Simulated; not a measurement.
**SiCF (doublet): PBE, BLYP, r2SCAN, B97M-V, PBE0, B3LYP, wB97M-V over vertical spin and charge gaps, def2-QZVPP**

Aim: run SiCF (doublet) with these functionals over vertical spin and charge gaps, and hold them against the top wave-function level at the same points.

Computed with an electronic-structure code, Gaussian basis. Level: def2-QZVPP, all electrons in the functionals.

The runs, in order: PBE, BLYP, r2SCAN, B97M-V, PBE0, B3LYP, wB97M-V, at charge 0, doublet; charge 0, quartet; charge 1, singlet; charge 1, triplet.

2 further runs of the same task are left out: 2 set aside as unsound or not needed.

## 1. What is computed

The geometry is a PBE0/def2-TZVP stationary point (not a proven minimum).

3 atoms, charge 0, spin multiplicity 2.

Atoms are counted from 1 here; the program's logs count them from 0.

Bond lengths: C1–Si2 1.730 Å, Si2–F3 1.588 Å. Angles: C1–Si2–F3 180.0°.

Coordinates:

```xyz
3

C     0.0000    0.0000    1.6828
Si    0.0000    0.0000   -0.0474
F     0.0000    0.0000   -1.6354
```

No dispersion term is added; B97M-V, wB97M-V hold VV10 nonlocal correlation. B3LYP takes the VWN-RPA correlation.

The geometry shown and the zero of energy belong to the point charge 0, doublet. The yardstick, UCCSD(T), and other wave-function levels (R restricted, U unrestricted, valence and pair active spaces) come from earlier runs.

## 2. PBE, charge 0, doublet

File in.yaml:

```yaml
crystal:
  periodic: [false, false, false]
  atoms:
    - {symbol: C, position_ang: [0.000000, 0.000000, 1.682800]}
    - {symbol: Si, position_ang: [0.000000, 0.000000, -0.047400]}
    - {symbol: F, position_ang: [0.000000, 0.000000, -1.635400]}
basis:
  gaussian: {orbitals: "def2-QZVPP.json"}
magnetization: {spin_polarized: true, initial_magnetization: 1}
hamiltonian: {xc: {name: PBE}}
output: {orbitals: {seedname: orbitals}}
```

Launch:

```sh
dft run in.yaml --threads 1 --pin off --events-out ev --progress --plain --max-ram 2393MiB
```

What it wrote (excerpt; [...] marks lines left out):

```text
Functional definition: PBE
  name "PBE"
  cite "Perdew, Burke & Ernzerhof, Phys. Rev. Lett. 77, 3865 (1996) doi:10.1103/PhysRevLett.77.3865"
  parent pbe
[...]
707 factors; their error is unknown
[...]
mean field -11620.82752988 eV, -427.0575348434 hartree, gradient 8.6e-6 eV, S^2 0.754129; 10 other end points of the search recorded, 0 dependent functions left out
reference -11620.82756661 eV, -427.0575361931 hartree; 15, 14 occupied and 169, 170 virtual orbitals, 707 factors
Total energy: -11620.82756661 eV, -427.0575361931 hartree
```

It took 14 s on 1 thread of Arm Neoverse V2, shared host; peak memory 0.34 GiB.

From the report: ⟨S²⟩ of the determinant 0.754 (pure doublet: 0.75).

## 3. PBE, charge 0, quartet

Changes to in.yaml since step 2:

```diff
@@ -8,3 +8,3 @@
   gaussian: {orbitals: "def2-QZVPP.json"}
-magnetization: {spin_polarized: true, initial_magnetization: 1}
+magnetization: {spin_polarized: true, initial_magnetization: 3}
 hamiltonian: {xc: {name: PBE}}
```

Launched as before.

What it wrote (excerpt; [...] marks lines left out):

```text
Functional definition: PBE
  name "PBE"
  cite "Perdew, Burke & Ernzerhof, Phys. Rev. Lett. 77, 3865 (1996) doi:10.1103/PhysRevLett.77.3865"
  parent pbe
[...]
707 factors; their error is unknown
[...]
mean field -11619.71057126 eV, -427.0164873710 hartree, gradient 1.6e-5 eV, S^2 3.753422; 5 other end points of the search recorded, 0 dependent functions left out
reference -11619.71061019 eV, -427.0164888019 hartree; 16, 13 occupied and 168, 171 virtual orbitals, 707 factors
Total energy: -11619.71061019 eV, -427.0164888019 hartree
```

Run time: 9.5 s. Hardware: 1 thread of Arm Neoverse V2, shared host; peak memory 0.31 GiB.

From the report: ⟨S²⟩ of the determinant 3.753 (pure quartet: 3.75).

From charge 0, doublet: +25.8 kcal/mol.

## 4. PBE, charge 1, singlet

Changes to in.yaml since step 3:

```diff
@@ -8,3 +8,4 @@
   gaussian: {orbitals: "def2-QZVPP.json"}
-magnetization: {spin_polarized: true, initial_magnetization: 3}
+total_charge: 1
+magnetization: {spin_polarized: true, initial_magnetization: 0}
 hamiltonian: {xc: {name: PBE}}
```

Launched as before.

What it wrote (excerpt; [...] marks lines left out):

```text
Functional definition: PBE
  name "PBE"
  cite "Perdew, Burke & Ernzerhof, Phys. Rev. Lett. 77, 3865 (1996) doi:10.1103/PhysRevLett.77.3865"
  parent pbe
[...]
707 factors; their error is unknown
[...]
mean field -11611.34371423 eV, -426.7090110465 hartree, gradient 1.2e-5 eV, S^2 1.005813; 12 other end points of the search recorded, 0 dependent functions left out
reference -11611.34375153 eV, -426.7090124174 hartree; 14, 14 occupied and 170, 170 virtual orbitals, 707 factors
Total energy: -11611.34375153 eV, -426.7090124174 hartree
```

Run time: 25 s. Hardware: 1 thread of Arm Neoverse V2, shared host; peak memory 0.36 GiB.

From the report: ⟨S²⟩ of the determinant 1.006 (pure singlet: 0.00). The determinant is far from a pure spin state, so its energy mixes those of several spin states (harmless only where they are near-degenerate, as at dissociation).

From charge 0, doublet: +218.7 kcal/mol.

## 5. PBE, charge 1, triplet

Changes to in.yaml since step 4:

```diff
@@ -9,3 +9,3 @@
 total_charge: 1
-magnetization: {spin_polarized: true, initial_magnetization: 0}
+magnetization: {spin_polarized: true, initial_magnetization: 2}
 hamiltonian: {xc: {name: PBE}}
```

Same command.

What it wrote (excerpt; [...] marks lines left out):

```text
Functional definition: PBE
  name "PBE"
  cite "Perdew, Burke & Ernzerhof, Phys. Rev. Lett. 77, 3865 (1996) doi:10.1103/PhysRevLett.77.3865"
  parent pbe
[...]
707 factors; their error is unknown
[...]
mean field -11611.62928609 eV, -426.7195056188 hartree, gradient 2.5e-5 eV, S^2 2.006230; 0 other end points of the search recorded, 0 dependent functions left out
reference -11611.62932449 eV, -426.7195070298 hartree; 15, 13 occupied and 169, 171 virtual orbitals, 707 factors
Total energy: -11611.62932449 eV, -426.7195070298 hartree
```

Wall time 3.2 s (1 thread of Arm Neoverse V2, shared host).

From the report: ⟨S²⟩ of the determinant 2.006 (pure triplet: 2.00).

From charge 0, doublet: +212.1 kcal/mol.

## 6. BLYP, charge 0, doublet

Changes to in.yaml since step 5:

```diff
@@ -8,5 +8,3 @@
   gaussian: {orbitals: "def2-QZVPP.json"}
-total_charge: 1
-magnetization: {spin_polarized: true, initial_magnetization: 2}
-hamiltonian: {xc: {name: PBE}}
-output: {orbitals: {seedname: orbitals}}
+magnetization: {spin_polarized: true, initial_magnetization: 1}
+hamiltonian: {xc: {name: BLYP}}
```

Launched as before.

What it wrote (excerpt; [...] marks lines left out):

```text
Functional definition: BLYP
  name "BLYP"
  cite "Becke, Phys. Rev. A 38, 3098 (1988) doi:10.1103/PhysRevA.38.3098"
  cite "Lee, Yang & Parr, Phys. Rev. B 37, 785 (1988) doi:10.1103/PhysRevB.37.785"
[...]
707 factors; their error is unknown
[...]
mean field -11628.54930639 eV, -427.3413048960 hartree, gradient 2.1e-5 eV, S^2 0.753313; 10 other end points of the search recorded, 0 dependent functions left out
reference -11628.54957538 eV, -427.3413147814 hartree; 15, 14 occupied and 169, 170 virtual orbitals, 707 factors
Total energy: -11628.54957538 eV, -427.3413147814 hartree
```

It took 16 s on 1 thread of Arm Neoverse V2, shared host; peak memory 0.34 GiB.

From the report: ⟨S²⟩ of the determinant 0.753 (pure doublet: 0.75).

## 7. BLYP, charge 0, quartet

Changes to in.yaml since step 6:

```diff
@@ -8,3 +8,3 @@
   gaussian: {orbitals: "def2-QZVPP.json"}
-magnetization: {spin_polarized: true, initial_magnetization: 1}
+magnetization: {spin_polarized: true, initial_magnetization: 3}
 hamiltonian: {xc: {name: BLYP}}
```

The command is unchanged.

What it wrote (excerpt; [...] marks lines left out):

```text
Functional definition: BLYP
  name "BLYP"
  cite "Becke, Phys. Rev. A 38, 3098 (1988) doi:10.1103/PhysRevA.38.3098"
  cite "Lee, Yang & Parr, Phys. Rev. B 37, 785 (1988) doi:10.1103/PhysRevB.37.785"
[...]
707 factors; their error is unknown
[...]
mean field -11627.40532462 eV, -427.2992643414 hartree, gradient 1.6e-5 eV, S^2 3.753227; 5 other end points of the search recorded, 0 dependent functions left out
reference -11627.40560838 eV, -427.2992747693 hartree; 16, 13 occupied and 168, 171 virtual orbitals, 707 factors
Total energy: -11627.40560838 eV, -427.2992747693 hartree
```

Wall time 9.5 s (1 thread of Arm Neoverse V2, shared host); peak memory 0.31 GiB.

From the report: ⟨S²⟩ of the determinant 3.753 (pure quartet: 3.75).

From charge 0, doublet: +26.4 kcal/mol.

## 8. BLYP, charge 1, singlet

Changes to in.yaml since step 7:

```diff
@@ -8,3 +8,4 @@
   gaussian: {orbitals: "def2-QZVPP.json"}
-magnetization: {spin_polarized: true, initial_magnetization: 3}
+total_charge: 1
+magnetization: {spin_polarized: true, initial_magnetization: 0}
 hamiltonian: {xc: {name: BLYP}}
```

Same command.

What it wrote (excerpt; [...] marks lines left out):

```text
Functional definition: BLYP
  name "BLYP"
  cite "Becke, Phys. Rev. A 38, 3098 (1988) doi:10.1103/PhysRevA.38.3098"
  cite "Lee, Yang & Parr, Phys. Rev. B 37, 785 (1988) doi:10.1103/PhysRevB.37.785"
[...]
707 factors; their error is unknown
[...]
mean field -11619.21082337 eV, -426.9981219750 hartree, gradient 2.6e-5 eV, S^2 1.004513; 11 other end points of the search recorded, 0 dependent functions left out
reference -11619.21109250 eV, -426.9981318652 hartree; 14, 14 occupied and 170, 170 virtual orbitals, 707 factors
Total energy: -11619.21109250 eV, -426.9981318652 hartree
```

It took 24 s on 1 thread of Arm Neoverse V2, shared host; peak memory 0.36 GiB.

From the report: ⟨S²⟩ of the determinant 1.005 (pure singlet: 0.00). The determinant is far from a pure spin state, so its energy mixes those of several spin states (harmless only where they are near-degenerate, as at dissociation).

From charge 0, doublet: +215.4 kcal/mol.

## 9. BLYP, charge 1, triplet

Changes to in.yaml since step 8:

```diff
@@ -9,3 +9,3 @@
 total_charge: 1
-magnetization: {spin_polarized: true, initial_magnetization: 0}
+magnetization: {spin_polarized: true, initial_magnetization: 2}
 hamiltonian: {xc: {name: BLYP}}
```

Launched as before.

What it wrote (excerpt; [...] marks lines left out):

```text
Functional definition: BLYP
  name "BLYP"
  cite "Becke, Phys. Rev. A 38, 3098 (1988) doi:10.1103/PhysRevA.38.3098"
  cite "Lee, Yang & Parr, Phys. Rev. B 37, 785 (1988) doi:10.1103/PhysRevB.37.785"
[...]
707 factors; their error is unknown
[...]
mean field -11619.44561140 eV, -427.0067502757 hartree, gradient 4.3e-5 eV, S^2 2.003763; 3 other end points of the search recorded, 0 dependent functions left out
reference -11619.44588130 eV, -427.0067601946 hartree; 15, 13 occupied and 169, 171 virtual orbitals, 707 factors
Total energy: -11619.44588130 eV, -427.0067601946 hartree
```

Run time: 8.5 s. Hardware: 1 thread of Arm Neoverse V2, shared host; peak memory 0.3 GiB.

From the report: ⟨S²⟩ of the determinant 2.004 (pure triplet: 2.00).

From charge 0, doublet: +209.9 kcal/mol.

## 10. r2SCAN, charge 0, doublet

Changes to in.yaml since step 9:

```diff
@@ -8,4 +8,3 @@
   gaussian: {orbitals: "def2-QZVPP.json"}
-total_charge: 1
-magnetization: {spin_polarized: true, initial_magnetization: 2}
-hamiltonian: {xc: {name: BLYP}}
+magnetization: {spin_polarized: true, initial_magnetization: 1}
+hamiltonian: {xc: {name: r2SCAN}}
```

The command is unchanged.

What it wrote (excerpt; [...] marks lines left out):

```text
Functional definition: r2SCAN
  name "r2SCAN"
  cite "Furness, Kaplan, Ning, Perdew & Sun, J. Phys. Chem. Lett. 11, 8208 (2020) doi:10.1021/acs.jpclett.0c02405"
  cite "Furness, Kaplan, Ning, Perdew & Sun, J. Phys. Chem. Lett. 11, 9248 (2020) doi:10.1021/acs.jpclett.0c03077"
  parent r2scan
[...]
707 factors; their error is unknown
[...]
mean field -11626.05048751 eV, -427.2494749958 hartree, gradient 5.2e-6 eV, S^2 0.763733; 4 other end points of the search recorded, 0 dependent functions left out
reference -11626.05050307 eV, -427.2494755678 hartree; 15, 14 occupied and 169, 170 virtual orbitals, 707 factors
Total energy: -11626.05050307 eV, -427.2494755678 hartree
```

It took 26 s on 1 thread of Arm Neoverse V2, shared host; peak memory 0.36 GiB.

From the report: ⟨S²⟩ of the determinant 0.764 (pure doublet: 0.75).

## 11. r2SCAN, charge 0, quartet

Changes to in.yaml since step 10:

```diff
@@ -8,3 +8,3 @@
   gaussian: {orbitals: "def2-QZVPP.json"}
-magnetization: {spin_polarized: true, initial_magnetization: 1}
+magnetization: {spin_polarized: true, initial_magnetization: 3}
 hamiltonian: {xc: {name: r2SCAN}}
```

Same command.

What it wrote (excerpt; [...] marks lines left out):

```text
Functional definition: r2SCAN
  name "r2SCAN"
  cite "Furness, Kaplan, Ning, Perdew & Sun, J. Phys. Chem. Lett. 11, 8208 (2020) doi:10.1021/acs.jpclett.0c02405"
  cite "Furness, Kaplan, Ning, Perdew & Sun, J. Phys. Chem. Lett. 11, 9248 (2020) doi:10.1021/acs.jpclett.0c03077"
  parent r2scan
[...]
707 factors; their error is unknown
[...]
mean field -11624.99656724 eV, -427.2107441405 hartree, gradient 3.0e-6 eV, S^2 3.755797; 1 other end points of the search recorded, 0 dependent functions left out
reference -11624.99658130 eV, -427.2107446571 hartree; 16, 13 occupied and 168, 171 virtual orbitals, 707 factors
Total energy: -11624.99658130 eV, -427.2107446571 hartree
```

Wall time 19 s (1 thread of Arm Neoverse V2, shared host); peak memory 0.36 GiB.

From the report: ⟨S²⟩ of the determinant 3.756 (pure quartet: 3.75).

From charge 0, doublet: +24.3 kcal/mol.

## 12. r2SCAN, charge 1, singlet

Changes to in.yaml since step 11:

```diff
@@ -8,3 +8,4 @@
   gaussian: {orbitals: "def2-QZVPP.json"}
-magnetization: {spin_polarized: true, initial_magnetization: 3}
+total_charge: 1
+magnetization: {spin_polarized: true, initial_magnetization: 0}
 hamiltonian: {xc: {name: r2SCAN}}
```

Same command.

What it wrote (excerpt; [...] marks lines left out):

```text
Functional definition: r2SCAN
  name "r2SCAN"
  cite "Furness, Kaplan, Ning, Perdew & Sun, J. Phys. Chem. Lett. 11, 8208 (2020) doi:10.1021/acs.jpclett.0c02405"
  cite "Furness, Kaplan, Ning, Perdew & Sun, J. Phys. Chem. Lett. 11, 9248 (2020) doi:10.1021/acs.jpclett.0c03077"
  parent r2scan
[...]
707 factors; their error is unknown
[...]
mean field -11616.67402330 eV, -426.9048962919 hartree, gradient 1.5e-5 eV, S^2 1.012373; 5 other end points of the search recorded, 0 dependent functions left out
reference -11616.67403595 eV, -426.9048967566 hartree; 14, 14 occupied and 170, 170 virtual orbitals, 707 factors
Total energy: -11616.67403595 eV, -426.9048967566 hartree
```

Wall time 28 s (1 thread of Arm Neoverse V2, shared host); peak memory 0.35 GiB.

From the report: ⟨S²⟩ of the determinant 1.012 (pure singlet: 0.00). The determinant is far from a pure spin state, so its energy mixes those of several spin states (harmless only where they are near-degenerate, as at dissociation).

From charge 0, doublet: +216.2 kcal/mol.

## 13. r2SCAN, charge 1, triplet

Changes to in.yaml since step 12:

```diff
@@ -9,3 +9,3 @@
 total_charge: 1
-magnetization: {spin_polarized: true, initial_magnetization: 0}
+magnetization: {spin_polarized: true, initial_magnetization: 2}
 hamiltonian: {xc: {name: r2SCAN}}
```

The command is unchanged.

What it wrote (excerpt; [...] marks lines left out):

```text
Functional definition: r2SCAN
  name "r2SCAN"
  cite "Furness, Kaplan, Ning, Perdew & Sun, J. Phys. Chem. Lett. 11, 8208 (2020) doi:10.1021/acs.jpclett.0c02405"
  cite "Furness, Kaplan, Ning, Perdew & Sun, J. Phys. Chem. Lett. 11, 9248 (2020) doi:10.1021/acs.jpclett.0c03077"
  parent r2scan
[...]
707 factors; their error is unknown
[...]
mean field -11616.88389850 eV, -426.9126090630 hartree, gradient 4.5e-5 eV, S^2 2.022658; 3 other end points of the search recorded, 0 dependent functions left out
reference -11616.88391136 eV, -426.9126095358 hartree; 15, 13 occupied and 169, 171 virtual orbitals, 707 factors
Total energy: -11616.88391136 eV, -426.9126095358 hartree
```

Wall time 11 s (1 thread of Arm Neoverse V2, shared host).

From the report: ⟨S²⟩ of the determinant 2.023 (pure triplet: 2.00).

From charge 0, doublet: +211.4 kcal/mol.

## 14. B97M-V, charge 0, doublet

Changes to in.yaml since step 13:

```diff
@@ -8,4 +8,3 @@
   gaussian: {orbitals: "def2-QZVPP.json"}
-total_charge: 1
-magnetization: {spin_polarized: true, initial_magnetization: 2}
-hamiltonian: {xc: {name: r2SCAN}}
+magnetization: {spin_polarized: true, initial_magnetization: 1}
+hamiltonian: {xc: {name: B97M-V}}
```

Launched as before.

What it wrote (excerpt; [...] marks lines left out):

```text
Functional definition: B97M-V
  name "B97M-V"
  cite "Mardirossian & Head-Gordon, J. Chem. Phys. 142, 074111 (2015) doi:10.1063/1.4907719"
  cite "Becke, J. Chem. Phys. 107, 8554 (1997) doi:10.1063/1.475007"
  cite "Vydrov & Van Voorhis, J. Chem. Phys. 133, 244103 (2010) doi:10.1063/1.3521275"
  # Of w^i u^j: cxij and so on, Table III.
[...]
  gx(w, u) = cx00 + cx01*u + cx02*u^2 + (cx10 + cx11*u)*w
[...]
  gos(w, u) = cos00 + cos01*u + cos03*u^3 + cos10*w + cos32*w^3*u^2
[...]
      + integral(e_c_pw_mod_opposite_spin*gos(b97_w_opposite, b97_u_opposite)) + vv10(b, c)
707 factors; their error is unknown
[...]
mean field -11625.53826787 eV, -427.2306512713 hartree, gradient 4.0e-5 eV, S^2 0.757212; 7 other end points of the search recorded, 0 dependent functions left out
reference -11625.53832176 eV, -427.2306532518 hartree; 15, 14 occupied and 169, 170 virtual orbitals, 707 factors
Total energy: -11625.53832176 eV, -427.2306532518 hartree
```

It took 30 s on 1 thread of Arm Neoverse V2, shared host; peak memory 0.37 GiB.

From the report: ⟨S²⟩ of the determinant 0.757 (pure doublet: 0.75).

## 15. B97M-V, charge 0, quartet

Changes to in.yaml since step 14:

```diff
@@ -8,3 +8,3 @@
   gaussian: {orbitals: "def2-QZVPP.json"}
-magnetization: {spin_polarized: true, initial_magnetization: 1}
+magnetization: {spin_polarized: true, initial_magnetization: 3}
 hamiltonian: {xc: {name: B97M-V}}
```

The command is unchanged.

What it wrote (excerpt; [...] marks lines left out):

```text
Functional definition: B97M-V
  name "B97M-V"
  cite "Mardirossian & Head-Gordon, J. Chem. Phys. 142, 074111 (2015) doi:10.1063/1.4907719"
  cite "Becke, J. Chem. Phys. 107, 8554 (1997) doi:10.1063/1.475007"
  cite "Vydrov & Van Voorhis, J. Chem. Phys. 133, 244103 (2010) doi:10.1063/1.3521275"
  # Of w^i u^j: cxij and so on, Table III.
[...]
  gx(w, u) = cx00 + cx01*u + cx02*u^2 + (cx10 + cx11*u)*w
[...]
  gos(w, u) = cos00 + cos01*u + cos03*u^3 + cos10*w + cos32*w^3*u^2
[...]
      + integral(e_c_pw_mod_opposite_spin*gos(b97_w_opposite, b97_u_opposite)) + vv10(b, c)
707 factors; their error is unknown
[...]
mean field -11624.45788692 eV, -427.1909480038 hartree, gradient 1.2e-5 eV, S^2 3.757708; 1 other end points of the search recorded, 0 dependent functions left out
reference -11624.45793953 eV, -427.1909499373 hartree; 16, 13 occupied and 168, 171 virtual orbitals, 707 factors
Total energy: -11624.45793953 eV, -427.1909499373 hartree
```

Run time: 15 s. Hardware: 1 thread of Arm Neoverse V2, shared host; peak memory 0.28 GiB.

From the report: ⟨S²⟩ of the determinant 3.758 (pure quartet: 3.75).

From charge 0, doublet: +24.9 kcal/mol.

## 16. B97M-V, charge 1, singlet

Changes to in.yaml since step 15:

```diff
@@ -8,3 +8,4 @@
   gaussian: {orbitals: "def2-QZVPP.json"}
-magnetization: {spin_polarized: true, initial_magnetization: 3}
+total_charge: 1
+magnetization: {spin_polarized: true, initial_magnetization: 0}
 hamiltonian: {xc: {name: B97M-V}}
```

The command is unchanged.

What it wrote (excerpt; [...] marks lines left out):

```text
Functional definition: B97M-V
  name "B97M-V"
  cite "Mardirossian & Head-Gordon, J. Chem. Phys. 142, 074111 (2015) doi:10.1063/1.4907719"
  cite "Becke, J. Chem. Phys. 107, 8554 (1997) doi:10.1063/1.475007"
  cite "Vydrov & Van Voorhis, J. Chem. Phys. 133, 244103 (2010) doi:10.1063/1.3521275"
  # Of w^i u^j: cxij and so on, Table III.
[...]
  gx(w, u) = cx00 + cx01*u + cx02*u^2 + (cx10 + cx11*u)*w
[...]
  gos(w, u) = cos00 + cos01*u + cos03*u^3 + cos10*w + cos32*w^3*u^2
[...]
      + integral(e_c_pw_mod_opposite_spin*gos(b97_w_opposite, b97_u_opposite)) + vv10(b, c)
707 factors; their error is unknown
[...]
mean field -11616.02123546 eV, -426.8809067810 hartree, gradient 2.1e-5 eV, S^2 1.006620; 10 other end points of the search recorded, 0 dependent functions left out
reference -11616.02128954 eV, -426.8809087684 hartree; 14, 14 occupied and 170, 170 virtual orbitals, 707 factors
Total energy: -11616.02128954 eV, -426.8809087684 hartree
```

Run time: 79 s. Hardware: 1 thread of Arm Neoverse V2, shared host; peak memory 0.48 GiB.

From the report: ⟨S²⟩ of the determinant 1.007 (pure singlet: 0.00). The determinant is far from a pure spin state, so its energy mixes those of several spin states (harmless only where they are near-degenerate, as at dissociation).

From charge 0, doublet: +219.5 kcal/mol.

## 17. B97M-V, charge 1, triplet

Changes to in.yaml since step 16:

```diff
@@ -9,3 +9,3 @@
 total_charge: 1
-magnetization: {spin_polarized: true, initial_magnetization: 0}
+magnetization: {spin_polarized: true, initial_magnetization: 2}
 hamiltonian: {xc: {name: B97M-V}}
```

Same command.

What it wrote (excerpt; [...] marks lines left out):

```text
Functional definition: B97M-V
  name "B97M-V"
  cite "Mardirossian & Head-Gordon, J. Chem. Phys. 142, 074111 (2015) doi:10.1063/1.4907719"
  cite "Becke, J. Chem. Phys. 107, 8554 (1997) doi:10.1063/1.475007"
  cite "Vydrov & Van Voorhis, J. Chem. Phys. 133, 244103 (2010) doi:10.1063/1.3521275"
  # Of w^i u^j: cxij and so on, Table III.
[...]
  gx(w, u) = cx00 + cx01*u + cx02*u^2 + (cx10 + cx11*u)*w
[...]
  gos(w, u) = cos00 + cos01*u + cos03*u^3 + cos10*w + cos32*w^3*u^2
[...]
      + integral(e_c_pw_mod_opposite_spin*gos(b97_w_opposite, b97_u_opposite)) + vv10(b, c)
707 factors; their error is unknown
[...]
mean field -11616.37339504 eV, -426.8938484069 hartree, gradient 3.6e-5 eV, S^2 2.008102; 1 other end points of the search recorded, 0 dependent functions left out
reference -11616.37344998 eV, -426.8938504261 hartree; 15, 13 occupied and 169, 171 virtual orbitals, 707 factors
Total energy: -11616.37344998 eV, -426.8938504261 hartree
```

Wall time 17 s (1 thread of Arm Neoverse V2, shared host); peak memory 0.38 GiB.

From the report: ⟨S²⟩ of the determinant 2.008 (pure triplet: 2.00).

From charge 0, doublet: +211.3 kcal/mol.

(Continued in part 2 of 2.)
